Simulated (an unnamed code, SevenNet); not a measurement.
Ladder of methods for the LA phonon frequency at L of rock-salt NbC

Reference value: 200 cm⁻¹ (measured, temperature not stated, no zero-point or thermal correction; as tabulated in Savrasov (1996), arXiv:cond-mat/9604125).

| level (code) | value (cm⁻¹) | cell (Å³/atom) |
|---|---|---|
| SevenNet-0 | 153 | 11.43 |
| SevenNet-l3i5 | 159 | 11.43 |
| LDA (unnamed code) | (withheld) | 10.85 |
| PBE (unnamed code) | 160 | 11.28 |
| PBEsol (unnamed code) | 169 | 11.01 |
| PBE-D3(BJ) (unnamed code) | (withheld) | 11.01 |

Q: Complete the blanks.

A: 
- LDA (unnamed code), value (cm⁻¹): 173
- PBE-D3(BJ) (unnamed code), value (cm⁻¹): 175

Differences against the reference: SevenNet-0 -24 %, SevenNet-l3i5 -20 %, LDA -13.5 %, PBE -20 %, PBEsol -15.5 %, PBE-D3(BJ) -12.5 %.

Once the reference is moved by up to 3.0 % (a margin picked here for doubts on the reference and the settings, and for temperature and zero-point motion) and values within 1.0 % count as equal, the nearest can be PBE-D3(BJ) (-12.5 %) or LDA (-13.5 %). Farthest off among them: SevenNet-0 (-24 %). Every ranked level misses the reference by more than 5 %. Even the nearest is off by 12.5 %. All 6 levels lie below the reference.

The measured value isn't corrected to a static lattice, so vibrations enter the comparison.  PBE-D3(BJ): the dispersion coefficients are held fixed in the derivatives. Each level is taken at its own relaxed cell. Cutoffs differ between the levels. The unnamed code's density-functional and Hartree–Fock values are scalar-relativistic unless marked +SOC, with PAW data made under PBE.

Machine-learned potentials (SevenNet-0, SevenNet-l3i5) are trained on DFT data: a solid inside that data is no test of them.

Differences are worked out from the printed values.
